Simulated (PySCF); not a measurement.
# C₄H₄: fields and orbitals, part 2 of 3

Aim: take C₄H₄ and analyse its density (charges, bond critical points, surface potential), see where an electron leaves and enters and compute its lowest excited states.

PySCF 2.14.0; Gaussian basis, gas phase. Earlier steps stand in the parts before.

## Step 4: Removing and adding an electron (B3LYP/6-311g**)

input.py

```python
import numpy as np
from pyscf import gto, scf, dft
from pyscf.scf import atom_ks, atom_hf
from scipy.linalg import block_diag

def solve(mol, dm0=None, hcore=None):
    mf = (dft.UKS if mol.spin else dft.RKS)(mol, xc='b3lyp')
    mf.grids.level = 3
    mf = mf.density_fit(auxbasis='def2-universal-jkfit')
    mf.conv_tol, mf.max_cycle = 1e-8, 80
    if hcore is not None:
        mf.get_hcore = lambda *args: hcore
    mf.kernel(dm0)
    if not mf.converged:
        mf = mf.newton().run(mf.mo_coeff, mf.mo_occ, max_cycle=30)
    assert mf.converged, 'SCF not converged'
    return mf

mol = gto.M(atom='''
C      0.52328     0.50652    -0.53944
C      0.52328    -0.50652     0.53944
C     -0.52329     0.53947     0.50648
C     -0.52329    -0.53947    -0.50648
H      1.13343     1.09707    -1.16835
H      1.13343    -1.09707     1.16835
H     -1.13336     1.16849     1.09699
H     -1.13336    -1.16849    -1.09699
''', basis='6-311g**', charge=0, spin=0, verbose=4)
mf = solve(mol)
out = dict(e0=mf.e_tot, dm0=mf.make_rdm1(), c=mf.mo_coeff, occ=mf.mo_occ, eps=mf.mo_energy)
for name, dq, spin in [('cation', 1, 1), ('anion', -1, 1)]:
    ion = mol.copy().set(charge=mol.charge + dq, spin=spin).build()
    mi = solve(ion)
    if spin and dq > 0 and mol.nao < 130:
        c, _, stable, _ = mi.stability(return_status=True)
        if not stable:
            mi = solve(ion, mi.make_rdm1(c, mi.mo_occ))
    print(name, 'vertical energy change / eV', (mi.e_tot - mf.e_tot) * 27.211386)
    out.update({'e_' + name: mi.e_tot, 'dm_' + name: mi.make_rdm1(), 's2_' + name: mi.spin_square()[0], 'eps_' + name: mi.mo_energy, 'occ_' + name: mi.mo_occ})
# spherically averaged free atoms, for the promolecule
atm = atom_ks.get_atm_nrks(mol, xc='b3lyp')
pro = block_diag(*[(atm[a[0]][2] * atm[a[0]][3]) @ atm[a[0]][2].T for a in mol._atom])
np.savez('result.npz', pro=pro, **out)
```

Launch:

```bash
$ OMP_NUM_THREADS=1 python input.py
```

Log:

```text
[ENV] PYSCF_TMPDIR <dir>
[ENV] PYSCF_MAX_MEMORY 1375
[INPUT] verbose = 4
[INPUT] num. atoms = 8
[INPUT] num. electrons = 28
[INPUT] charge = 0
[INPUT] spin (= nelec alpha-beta = 2S) = 0
[INPUT] symmetry False subgroup None
[INPUT] Mole.unit = angstrom
[INPUT] Symbol           X                Y                Z      unit          X                Y                Z       unit  Magmom
[INPUT]  1 C      0.523280000000   0.506520000000  -0.539440000000 AA    0.988855886462   0.957184076615  -1.019393860635 Bohr   0.0
[INPUT]  2 C      0.523280000000  -0.506520000000   0.539440000000 AA    0.988855886462  -0.957184076615   1.019393860635 Bohr   0.0
[INPUT]  3 C     -0.523290000000   0.539470000000   0.506480000000 AA   -0.988874783724   1.019450552419   0.957108487570 Bohr   0.0
[INPUT]  4 C     -0.523290000000  -0.539470000000  -0.506480000000 AA   -0.988874783724  -1.019450552419  -0.957108487570 Bohr   0.0
[INPUT]  5 H      1.133430000000   1.097070000000  -1.168350000000 AA    2.141872281366   2.073161839477  -2.207861517636 Bohr   0.0
[INPUT]  6 H      1.133430000000  -1.097070000000   1.168350000000 AA    2.141872281366  -2.073161839477   2.207861517636 Bohr   0.0
[INPUT]  7 H     -1.133360000000   1.168490000000   1.096990000000 AA   -2.141740000537   2.208126079293   2.073010661387 Bohr   0.0
[INPUT]  8 H     -1.133360000000  -1.168490000000  -1.096990000000 AA   -2.141740000537  -2.208126079293  -2.073010661387 Bohr   0.0

nuclear repulsion = 105.980125612802
number of shells = 48
number of NR pGTOs = 156
number of NR cGTOs = 96
basis = 6-311g**
ecp = {}

******** <class 'pyscf.df.df_jk.DFRKS'> ********
method = DFRKS
initial guess = minao
damping factor = 0
level_shift factor = 0
DIIS = <class 'pyscf.scf.diis.CDIIS'>
diis_start_cycle = 1
diis_space = 8
diis_damp = 0
SCF conv_tol = 1e-08
SCF conv_tol_grad = None
SCF max_cycles = 80
direct_scf = False
XC library pyscf.dft.libxc version 7.0.0
    S. Lehtola, C. Steigemann, M. J.T. Oliveira, and M. A.L. Marques.,  SoftwareX 7, 1–5 (2018)
XC functionals = b3lyp
    P. J. Stephens, F. J. Devlin, C. F. Chabalowski, and M. J. Frisch.,  J. Phys. Chem. 98, 11623 (1994)
radial grids:
    Treutler-Ahlrichs [JCP 102, 346 (1995); DOI:10.1063/1.469408] (M4) radial grids

becke partition: Becke, JCP 88, 2547 (1988); DOI:10.1063/1.454033
pruning grids: <function nwchem_prune at 0x791d94981f80>
grids dens level: 3
symmetrized grids: False
atomic radii adjust function: <function treutler_atomic_radii_adjust at 0x791d94982480>
small_rho_cutoff = 0
Set gradient conv threshold to 0.0001
Initial guess from minao.
tot grids = 95704
******** <class 'pyscf.df.df.DF'> ********
auxbasis = def2-universal-jkfit
init E= -155.653395576201
[... the frontier-level lines of each cycle are left out ...]
cycle= 1 E= -154.648120626248  delta_E= 1.01  |g|= 0.325  |ddm|= 2.32
cycle= 2 E= -154.637139739054  delta_E= 0.011  |g|= 0.406  |ddm|= 0.696
cycle= 3 E= -154.678364841824  delta_E= -0.0412  |g|= 0.0137  |ddm|= 0.396
cycle= 4 E= -154.678398329751  delta_E= -3.35e-05  |g|= 0.00293  |ddm|= 0.0132
cycle= 5 E= -154.678400226015  delta_E= -1.9e-06  |g|= 0.00021  |ddm|= 0.00237
cycle= 6 E= -154.678400235417  delta_E= -9.4e-09  |g|= 1.15e-05  |ddm|= 0.000212
Extra cycle  E= -154.678400235434  delta_E= -1.72e-11  |g|= 8.22e-06  |ddm|= 1.9e-05
converged SCF energy = -154.678400235434

******** <class 'pyscf.df.df_jk.DFUKS'> ********
method = DFUKS
initial guess = minao
damping factor = 0
level_shift factor = 0
DIIS = <class 'pyscf.scf.diis.CDIIS'>
diis_start_cycle = 1
diis_space = 8
diis_damp = 0
SCF conv_tol = 1e-08
SCF conv_tol_grad = None
SCF max_cycles = 80
direct_scf = False
number electrons alpha = 14  beta = 13
XC library pyscf.dft.libxc version 7.0.0
    S. Lehtola, C. Steigemann, M. J.T. Oliveira, and M. A.L. Marques.,  SoftwareX 7, 1–5 (2018)
XC functionals = b3lyp
    P. J. Stephens, F. J. Devlin, C. F. Chabalowski, and M. J. Frisch.,  J. Phys. Chem. 98, 11623 (1994)
radial grids:
    Treutler-Ahlrichs [JCP 102, 346 (1995); DOI:10.1063/1.469408] (M4) radial grids

becke partition: Becke, JCP 88, 2547 (1988); DOI:10.1063/1.454033
pruning grids: <function nwchem_prune at 0x791d94981f80>
grids dens level: 3
symmetrized grids: False
atomic radii adjust function: <function treutler_atomic_radii_adjust at 0x791d94982480>
small_rho_cutoff = 0
Set gradient conv threshold to 0.0001
tot grids = 95704
******** <class 'pyscf.df.df.DF'> ********
auxbasis = def2-universal-jkfit
init E= -155.653395576201



cycle= 1 E= -154.34087253377  delta_E= 1.31  |g|= 0.101  |ddm|= 1.62
cycle= 2 E= -154.346367232633  delta_E= -0.00549  |g|= 0.0511  |ddm|= 0.274
cycle= 3 E= -154.347418123936  delta_E= -0.00105  |g|= 0.0233  |ddm|= 0.051
cycle= 4 E= -154.347680865835  delta_E= -0.000263  |g|= 0.00263  |ddm|= 0.0194
cycle= 5 E= -154.34768506763  delta_E= -4.2e-06  |g|= 0.00051  |ddm|= 0.00292
cycle= 6 E= -154.347685536393  delta_E= -4.69e-07  |g|= 0.000158  |ddm|= 0.00115
cycle= 7 E= -154.347685733378  delta_E= -1.97e-07  |g|= 0.000113  |ddm|= 0.000781
cycle= 8 E= -154.347685946875  delta_E= -2.13e-07  |g|= 0.000116  |ddm|= 0.000881
cycle= 9 E= -154.34768586731  delta_E= 7.96e-08  |g|= 0.000117  |ddm|= 0.000328
cycle= 10 E= -154.347685972748  delta_E= -1.05e-07  |g|= 0.000118  |ddm|= 0.000436
...
Extra cycle  E= -154.347706289671  delta_E= -8.26e-10  |g|= 1.35e-05  |ddm|= 5.07e-05
converged SCF energy = -154.347706289671  <S^2> = 0.75255309  2S+1 = 2.0025515
uhf_internal: lowest eigs of H = [0.00109938 0.31558063 0.31828925]
<class 'pyscf.df.df_jk.DFUKS'> wavefunction is stable in the internal stability analysis
cation vertical energy change / eV 8.998640606025146

******** <class 'pyscf.df.df_jk.DFUKS'> ********
method = DFUKS
initial guess = minao
damping factor = 0
level_shift factor = 0
DIIS = <class 'pyscf.scf.diis.CDIIS'>
diis_start_cycle = 1
diis_space = 8
diis_damp = 0
SCF conv_tol = 1e-08
SCF conv_tol_grad = None
SCF max_cycles = 80
direct_scf = False
number electrons alpha = 15  beta = 14
XC library pyscf.dft.libxc version 7.0.0
    S. Lehtola, C. Steigemann, M. J.T. Oliveira, and M. A.L. Marques.,  SoftwareX 7, 1–5 (2018)
XC functionals = b3lyp
    P. J. Stephens, F. J. Devlin, C. F. Chabalowski, and M. J. Frisch.,  J. Phys. Chem. 98, 11623 (1994)
radial grids:
    Treutler-Ahlrichs [JCP 102, 346 (1995); DOI:10.1063/1.469408] (M4) radial grids

becke partition: Becke, JCP 88, 2547 (1988); DOI:10.1063/1.454033
pruning grids: <function nwchem_prune at 0x791d94981f80>
grids dens level: 3
symmetrized grids: False
atomic radii adjust function: <function treutler_atomic_radii_adjust at 0x791d94982480>
small_rho_cutoff = 0
Set gradient conv threshold to 0.0001
tot grids = 95704
******** <class 'pyscf.df.df.DF'> ********
auxbasis = def2-universal-jkfit
init E= -155.653395576201




cycle= 1 E= -154.496570503894  delta_E= 1.16  |g|= 0.288  |ddm|= 7.53
cycle= 2 E= -154.472697216356  delta_E= 0.0239  |g|= 0.395  |ddm|= 3.69
cycle= 3 E= -154.552706241062  delta_E= -0.08  |g|= 0.0151  |ddm|= 0.979
cycle= 4 E= -154.552876268251  delta_E= -0.00017  |g|= 0.00376  |ddm|= 0.094
cycle= 5 E= -154.552884708399  delta_E= -8.44e-06  |g|= 0.00199  |ddm|= 0.0514
cycle= 6 E= -154.55288618095  delta_E= -1.47e-06  |g|= 0.00142  |ddm|= 0.048
cycle= 7 E= -154.552887465447  delta_E= -1.28e-06  |g|= 8.54e-05  |ddm|= 0.0188
cycle= 8 E= -154.552887475763  delta_E= -1.03e-08  |g|= 2.03e-05  |ddm|= 0.00214
cycle= 9 E= -154.552887476243  delta_E= -4.8e-10  |g|= 4.26e-06  |ddm|= 0.000223
Extra cycle  E= -154.55288747627  delta_E= -2.67e-11  |g|= 6.42e-06  |ddm|= 0.000502
converged SCF energy = -154.55288747627  <S^2> = 0.7504199  2S+1 = 2.0004199
anion vertical energy change / eV 3.4153761375504588
Spherically averaged atomic KS for {'C', 'H'}

******** <class 'pyscf.scf.atom_ks.AtomSphAverageRKS'> ********
method = AtomSphAverageRKS
initial guess = vsap
damping factor = 0
level_shift factor = 0
diis_start_cycle = 1
diis_space = 12
SCF conv_tol = 1e-09
SCF conv_tol_grad = None
SCF max_cycles = 50
direct_scf = True
direct_scf_tol = 1e-13
XC library pyscf.dft.libxc version 7.0.0
    S. Lehtola, C. Steigemann, M. J.T. Oliveira, and M. A.L. Marques.,  SoftwareX 7, 1–5 (2018)
XC functionals = b3lyp
    P. J. Stephens, F. J. Devlin, C. F. Chabalowski, and M. J. Frisch.,  J. Phys. Chem. 98, 11623 (1994)
radial grids:
    Treutler-Ahlrichs [JCP 102, 346 (1995); DOI:10.1063/1.469408] (M4) radial grids

becke partition: Becke, JCP 88, 2547 (1988); DOI:10.1063/1.454033
pruning grids: <function nwchem_prune at 0x791d94981f80>
grids dens level: 3
symmetrized grids: False
atomic radii adjust function: <function treutler_atomic_radii_adjust at 0x791d94982480>
User specified grid scheme (100, 434)
small_rho_cutoff = 0
Set gradient conv threshold to 3.16228e-05
tot grids = 24752
init E= 68.2583437387044
cycle= 1 E= 68.2419772383108  delta_E= -0.0164  |g|=    0  |ddm|= 0.517
cycle= 2 E= 68.2371611142666  delta_E= -0.00482  |g|=    0  |ddm|= 0.27
cycle= 3 E= 68.2338672808149  delta_E= -0.00329  |g|=    0  |ddm|= 0.138
cycle= 4 E= 68.2337158039245  delta_E= -0.000151  |g|=    0  |ddm|= 0.0483
cycle= 5 E= 68.2336143299606  delta_E= -0.000101  |g|=    0  |ddm|= 0.0242
cycle= 6 E= 68.2336096065394  delta_E= -4.72e-06  |g|=    0  |ddm|= 0.00853
cycle= 7 E= 68.2336064574919  delta_E= -3.15e-06  |g|=    0  |ddm|= 0.00427
cycle= 8 E= 68.2336063102493  delta_E= -1.47e-07  |g|=    0  |ddm|= 0.00151
cycle= 9 E= 68.233606212171  delta_E= -9.81e-08  |g|=    0  |ddm|= 0.000753
cycle= 10 E= 68.2336062075811  delta_E= -4.59e-09  |g|=    0  |ddm|= 0.000266
cycle= 11 E= 68.2336062043575  delta_E= -3.22e-09  |g|=    0  |ddm|= 8.83e-05
cycle= 12 E= 68.2336062042882  delta_E= -6.93e-11  |g|=    0  |ddm|= 1.04e-05
Extra cycle  E= 68.2336062042824  delta_E= -5.78e-12  |g|=    0  |ddm|= 9.46e-06
Atomic HF for atom  C  converged. SCF energy = 68.2336062042824

******** <class 'pyscf.scf.atom_ks.AtomSphAverageRKS'> ********
method = AtomSphAverageRKS
initial guess = vsap
damping factor = 0
level_shift factor = 0
diis_start_cycle = 1
diis_space = 12
SCF conv_tol = 1e-09
SCF conv_tol_grad = None
SCF max_cycles = 50
direct_scf = True
direct_scf_tol = 1e-13
XC library pyscf.dft.libxc version 7.0.0
    S. Lehtola, C. Steigemann, M. J.T. Oliveira, and M. A.L. Marques.,  SoftwareX 7, 1–5 (2018)
XC functionals = b3lyp
    P. J. Stephens, F. J. Devlin, C. F. Chabalowski, and M. J. Frisch.,  J. Phys. Chem. 98, 11623 (1994)
radial grids:
    Treutler-Ahlrichs [JCP 102, 346 (1995); DOI:10.1063/1.469408] (M4) radial grids

becke partition: Becke, JCP 88, 2547 (1988); DOI:10.1063/1.454033
pruning grids: <function nwchem_prune at 0x791d94981f80>
grids dens level: 3
symmetrized grids: False
atomic radii adjust function: <function treutler_atomic_radii_adjust at 0x791d94982480>
User specified grid scheme (100, 434)
small_rho_cutoff = 0
Set gradient conv threshold to 3.16228e-05
tot grids = 26240
init E= 105.544594484761
cycle= 1 E= 105.532866570957  delta_E= -0.0117  |g|=    0  |ddm|= 0.296
cycle= 2 E= 105.532662793995  delta_E= -0.000204  |g|=    0  |ddm|= 0.0349
cycle= 3 E= 105.532658729589  delta_E= -4.06e-06  |g|=    0  |ddm|= 0.00502
cycle= 4 E= 105.532658649658  delta_E= -7.99e-08  |g|=    0  |ddm|= 0.000701
cycle= 5 E= 105.532658648082  delta_E= -1.58e-09  |g|=    0  |ddm|= 9.85e-05
cycle= 6 E= 105.532658648056  delta_E= -2.59e-11  |g|=    0  |ddm|= 6.96e-06
Extra cycle  E= 105.532658648051  delta_E= -5.61e-12  |g|=    0  |ddm|= 5.88e-06
Atomic HF for atom  H  converged. SCF energy = 105.532658648051
```

It took 77 s on 1 thread of AMD EPYC 7R13 (Zen 3), shared host; peak memory 0.49 GiB.

(Part 2 of 3 ends here.)
